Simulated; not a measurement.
# C₂H₃NS: one molecule under many settings

How do the results and run time of C₂H₃NS respond when the settings are drawn wide?

The runs use an electronic-structure code, Gaussian basis; the settings change from run to run.

## (1) The relaxed structure

The structure was relaxed beforehand with PBE0-D4 in a triple-zeta def2 set.

7 atoms, charge 0, spin multiplicity 1.

Atoms are counted from 1 here; the program's logs count them from 0.

Bond lengths: N1–C2 1.264 Å, N1–H5 1.028 Å, C2–C3 1.483 Å, C2–H6 1.092 Å, C3–S4 1.609 Å, C3–H7 1.092 Å. Angles: C2–N1–H5 109.1°, N1–C2–C3 125.8°, N1–C2–H6 118.4°, C3–C2–H6 115.7°, C2–C3–S4 124.9°, C2–C3–H7 115.0°, S4–C3–H7 120.1°.

## (2) PBE0-DH/def2-SVP

Options: multiplicity 3, finite nuclei.

Input file in.yaml:

```yaml
crystal:
  periodic: [false, false, false]
  atoms:
    - {symbol: N, position_ang: [-1.081947, 1.051316, -0.289830]}
    - {symbol: C, position_ang: [0.070765, 0.695099, 0.087554]}
    - {symbol: C, position_ang: [0.578604, -0.697272, 0.127911]}
    - {symbol: S, position_ang: [-0.264670, -1.996523, -0.307073]}
    - {symbol: H, position_ang: [-1.617346, 0.218526, -0.566786]}
    - {symbol: H, position_ang: [0.771319, 1.465371, 0.417509]}
    - {symbol: H, position_ang: [1.604474, -0.804618, 0.485015]}
basis:
  gaussian: {orbitals: def2-SVP, nuclear_model: gaussian}
magnetization: {spin_polarized: true, initial_magnetization: 2}
hamiltonian: {xc: {name: PBE0-DH}}
output: {forces: true}
```

The run is started by

```sh
dft run in.yaml --threads 2 --pin off --events-out ev --progress --plain --max-ram 4352MiB
```

Log (excerpt; [...] marks lines left out):

```text
Functional definition: PBE0-DH
  name "PBE0-DH"
  cite "Brémond & Adamo, J. Chem. Phys. 135, 024106 (2011) doi:10.1063/1.3604569"
  cite "Perdew, Burke & Ernzerhof, Phys. Rev. Lett. 77, 3865 (1996) doi:10.1103/PhysRevLett.77.3865"
[...]
751 factors; integrals over basis functions are off by at most 1.2e-3 eV
[...]
mean field -14427.73319796 eV, -530.2094155563 hartree, gradient 4.9e-6 eV, S^2 2.042980; 4 other end points of the search recorded, 0 dependent functions left out
8 core orbitals not correlated: weight in the atoms' cores, before any rotation towards them, 1.000 or more for the frozen orbitals, at most 0.000 for the correlated occupied ones
reference -14427.73321056 eV, -530.2094160192 hartree; 12, 10 occupied and 55, 57 virtual orbitals, 751 factors
second order -17.56150784 eV of doubles, -0.00000000 eV of singles
[...]
Total energy: -14429.92839904 eV, -530.2900877078 hartree
Atom 0 at    -1.081947     1.051316    -0.289830 Å, force    -1.187123     0.197174    -0.405662 eV/Å
Atom 1 at     0.070765     0.695099     0.087554 Å, force     1.054258    -1.849316     0.190068 eV/Å
Atom 2 at     0.578604    -0.697272     0.127911 Å, force     1.244221     3.912065     0.845048 eV/Å
Atom 3 at    -0.264670    -1.996523    -0.307073 Å, force    -1.317691    -2.352385    -0.712545 eV/Å
Atom 4 at    -1.617346     0.218526    -0.566786 Å, force    -0.045926     0.384539     0.022474 eV/Å
Atom 5 at     0.771319     1.465371     0.417509 Å, force     0.179023     0.011998     0.065245 eV/Å
Atom 6 at     1.604474    -0.804618     0.485015 Å, force     0.073238    -0.304075    -0.004628 eV/Å
Dipole moment:     0.329132    -0.435978     0.073689 e Å
```

It took 7.5 s on 2 threads of Arm Neoverse V1, shared host.

Largest force 4.191 eV/Å, dipole 2.65 D, ⟨S²⟩ 2.043.

## (3) r2SCAN/x2c-TZVPPall

in.yaml, as its differences from that of step 2:

```diff
@@ -11,5 +11,4 @@
 basis:
-  gaussian: {orbitals: def2-SVP, nuclear_model: gaussian}
-magnetization: {spin_polarized: true, initial_magnetization: 2}
-hamiltonian: {xc: {name: PBE0-DH}}
+  gaussian: {orbitals: x2c-TZVPPall}
+hamiltonian: {xc: {name: r2SCAN}}
 output: {forces: true}
```

The command is unchanged.

Log (excerpt; [...] marks lines left out):

```text
Functional definition: r2SCAN
  name "r2SCAN"
  cite "Furness, Kaplan, Ning, Perdew & Sun, J. Phys. Chem. Lett. 11, 8208 (2020) doi:10.1021/acs.jpclett.0c02405"
  cite "Furness, Kaplan, Ning, Perdew & Sun, J. Phys. Chem. Lett. 11, 9248 (2020) doi:10.1021/acs.jpclett.0c03077"
  parent r2scan
[...]
984 factors; their error is unknown
[...]
mean field -14476.88495852 eV, -532.0157094404 hartree, gradient 3.8e-5 eV, S^2 0.000000; 0 other end points of the search recorded, 0 dependent functions left out
[...]
reference -14476.88496759 eV, -532.0157097738 hartree; 19, 19 occupied and 158, 158 virtual orbitals, 984 factors
Total energy: -14476.88496759 eV, -532.0157097738 hartree
Relativity: scalar
Atom 0 at    -1.081947     1.051316    -0.289830 Å, force    -0.318622     0.216538    -0.092068 eV/Å
Atom 1 at     0.070765     0.695099     0.087554 Å, force     0.282687    -0.088780     0.092719 eV/Å
Atom 2 at     0.578604    -0.697272     0.127911 Å, force     0.173694     0.183944     0.080779 eV/Å
Atom 3 at    -0.264670    -1.996523    -0.307073 Å, force    -0.166682    -0.281231    -0.088387 eV/Å
Atom 4 at    -1.617346     0.218526    -0.566786 Å, force    -0.009458    -0.056490    -0.009372 eV/Å
Atom 5 at     0.771319     1.465371     0.417509 Å, force     0.011029     0.009755     0.004724 eV/Å
Atom 6 at     1.604474    -0.804618     0.485015 Å, force     0.027352     0.016265     0.011605 eV/Å
Dipole moment:     0.345101    -0.050061     0.118745 e Å
```

Run time: 4.4 s. Hardware: 2 threads of Arm Neoverse V1, shared host.

Largest force 0.396 eV/Å, dipole 1.77 D.

## (4) r2SCANh/def2-mTZVP

Options: unrestricted orbitals, a grid of angular degree 11, D3(BJ) with three-body dispersion, relativity set to none.

in.yaml, as its differences from that of step 3:

```diff
@@ -11,4 +11,5 @@
 basis:
-  gaussian: {orbitals: x2c-TZVPPall}
-hamiltonian: {xc: {name: r2SCAN}}
+  gaussian: {orbitals: def2-mTZVP, final_grid: {core_spheres: 5, valence_spheres: 4, degree: 11}}
+magnetization: {spin_polarized: true, initial_magnetization: 0}
+hamiltonian: {xc: {name: r2SCANh}, dispersion: d3bjatm, pseudopotentials: {relativity: none}}
 output: {forces: true}
```

The command is unchanged.

Log (excerpt; [...] marks lines left out):

```text
Functional definition: r2SCANh
  name "r2SCANh"
  cite "Bursch, Neugebauer, Ehlert & Grimme, J. Chem. Phys. 156, 134105 (2022) doi:10.1063/5.0086040"
  cite "Furness, Kaplan, Ning, Perdew & Sun, J. Phys. Chem. Lett. 11, 8208 (2020) doi:10.1021/acs.jpclett.0c02405"
  cite "Furness, Kaplan, Ning, Perdew & Sun, J. Phys. Chem. Lett. 11, 9248 (2020) doi:10.1021/acs.jpclett.0c03077"
  parent r2scan
[...]
808 factors; integrals over basis functions are off by at most 1.0e-3 eV
[...]
mean field -14444.73719498 eV, -530.8343009211 hartree, gradient 1.8e-5 eV, S^2 0.000000; 2 other end points of the search recorded, 0 dependent functions left out
[...]
reference -14444.73720073 eV, -530.8343011322 hartree; 19, 19 occupied and 69, 69 virtual orbitals, 808 factors
Total energy: -14444.77882254 eV, -530.8358307056 hartree
Atom 0 at    -1.081947     1.051316    -0.289830 Å, force    -0.204165     0.050958    -0.067848 eV/Å
Atom 1 at     0.070765     0.695099     0.087554 Å, force     0.201007     0.049799     0.077590 eV/Å
Atom 2 at     0.578604    -0.697272     0.127911 Å, force     0.480262     0.415205     0.214416 eV/Å
Atom 3 at    -0.264670    -1.996523    -0.307073 Å, force    -0.418233    -0.651251    -0.216367 eV/Å
Atom 4 at    -1.617346     0.218526    -0.566786 Å, force     0.003969     0.058181     0.007084 eV/Å
Atom 5 at     0.771319     1.465371     0.417509 Å, force    -0.023296    -0.039785    -0.012689 eV/Å
Atom 6 at     1.604474    -0.804618     0.485015 Å, force    -0.039543     0.116894    -0.002185 eV/Å
Dipole moment:     0.351380    -0.061537     0.119828 e Å
```

It took 2.9 s on 2 threads of Arm Neoverse V1, shared host.

Largest force 0.804 eV/Å, dipole 1.81 D, ⟨S²⟩ 0.000.

## (5) r2SCAN0/x2c-TZVPPall

Options: charge -1, multiplicity 2, a point charge of 2.00 e beside it, D3(BJ) dispersion, the search for lower states set to full.

in.yaml, as its differences from that of step 4:

```diff
@@ -11,5 +11,7 @@
 basis:
-  gaussian: {orbitals: def2-mTZVP, final_grid: {core_spheres: 5, valence_spheres: 4, degree: 11}}
-magnetization: {spin_polarized: true, initial_magnetization: 0}
-hamiltonian: {xc: {name: r2SCANh}, dispersion: d3bjatm, pseudopotentials: {relativity: none}}
+  gaussian: {orbitals: x2c-TZVPPall, point_charges: [{charge: 2.00, position_ang: [4.710, -0.636, -0.880]}]}
+total_charge: -1
+magnetization: {spin_polarized: true, initial_magnetization: 1}
+hamiltonian: {xc: {name: r2SCAN0}, dispersion: d3bj}
+scf: {lower_state_search: full}
 output: {forces: true}
```

Same command.

Log (excerpt; [...] marks lines left out):

```text
Warning: the engine holds no damping parameters fitted to this dispersion correction and functional, so the run takes those fitted to r2scan0 beside the three-body term, which d3bj leaves out (hamiltonian.dispersion, under Limitations)
Functional definition: r2SCAN0
  name "r2SCAN0"
  cite "Bursch, Neugebauer, Ehlert & Grimme, J. Chem. Phys. 156, 134105 (2022) doi:10.1063/5.0086040"
  cite "Furness, Kaplan, Ning, Perdew & Sun, J. Phys. Chem. Lett. 11, 8208 (2020) doi:10.1021/acs.jpclett.0c02405"
  cite "Furness, Kaplan, Ning, Perdew & Sun, J. Phys. Chem. Lett. 11, 9248 (2020) doi:10.1021/acs.jpclett.0c03077"
  parent r2scan
[...]
999 factors; their error is unknown
[...]
mean field -14483.45355486 eV, -532.2571009037 hartree, gradient 4.2e-5 eV, S^2 0.774241; 6 other end points of the search recorded, 0 dependent functions left out
[...]
reference -14483.45356291 eV, -532.2571011994 hartree; 20, 19 occupied and 157, 158 virtual orbitals, 999 factors
Total energy: -14483.49957033 eV, -532.2587919410 hartree
Relativity: scalar
Atom 0 at    -1.081947     1.051316    -0.289830 Å, force    -0.835116     0.238634    -0.312268 eV/Å
Atom 1 at     0.070765     0.695099     0.087554 Å, force     1.243658    -1.866586     0.119028 eV/Å
Atom 2 at     0.578604    -0.697272     0.127911 Å, force     0.385128     3.073847     0.038168 eV/Å
Atom 3 at    -0.264670    -1.996523    -0.307073 Å, force    -0.842413    -2.017721    -0.688170 eV/Å
Atom 4 at    -1.617346     0.218526    -0.566786 Å, force     0.260548     0.302471     0.138660 eV/Å
Atom 5 at     0.771319     1.465371     0.417509 Å, force     0.052917     0.132159     0.097549 eV/Å
Atom 6 at     1.604474    -0.804618     0.485015 Å, force     1.228755     0.220805     0.263108 eV/Å
Dipole moment:    -0.502300     0.048276     0.073690 e Å
```

Wall time 39 s (2 threads of Arm Neoverse V1, shared host); peak memory 0.52 GiB.

Largest force 3.098 eV/Å, ⟨S²⟩ 0.774.

## (6) SPW92/def2-TZVPP

This run has multiplicity 3.

in.yaml, as its differences from that of step 5:

```diff
@@ -11,7 +11,4 @@
 basis:
-  gaussian: {orbitals: x2c-TZVPPall, point_charges: [{charge: 2.00, position_ang: [4.710, -0.636, -0.880]}]}
-total_charge: -1
-magnetization: {spin_polarized: true, initial_magnetization: 1}
-hamiltonian: {xc: {name: r2SCAN0}, dispersion: d3bj}
-scf: {lower_state_search: full}
-output: {forces: true}
+  gaussian: {orbitals: def2-TZVPP}
+magnetization: {spin_polarized: true, initial_magnetization: 2}
+hamiltonian: {xc: {name: SPW92}}
```

The command is unchanged.

Log:

```text
Functional definition: SPW92
  name "SPW92"
  cite "Dirac, Proc. Camb. Phil. Soc. 26, 376 (1930) doi:10.1017/S0305004100016108"
  cite "Slater, Phys. Rev. 81, 385 (1951) doi:10.1103/PhysRev.81.385"
  cite "Perdew & Wang, Phys. Rev. B 45, 13244 (1992) doi:10.1103/PhysRevB.45.13244"
  exchange = slater_x
  correlation = pw_c
976 factors; their error is unknown
mean field evaluation 1: about -14356.4412 eV, gradient 6.6e1 eV
mean field evaluation 2: about -14128.0509 eV, gradient 1.9e2 eV
mean field evaluation 4: about -14347.2690 eV, gradient 7.1e1 eV
mean field evaluation 8: about -14377.9017 eV, gradient 3.6e0 eV
mean field evaluation 16: about -14377.9594 eV, gradient 5.1e-2 eV
mean field evaluation 32: about -14377.8148 eV, gradient 1.5e0 eV
mean field -14377.95942182 eV, -528.3802630211 hartree, gradient 7.8e-5 eV, S^2 2.002955; 2 other end points of the search recorded, 0 dependent functions left out
reference -14377.95945021 eV, -528.3802640643 hartree; 20, 18 occupied and 157, 159 virtual orbitals, 976 factors
Total energy: -14377.95945021 eV, -528.3802640643 hartree
```

Run time: 2.7 s. Hardware: 2 threads of Arm Neoverse V1, shared host.

⟨S²⟩ 2.003.

(Part 1 of 2 ends here.)
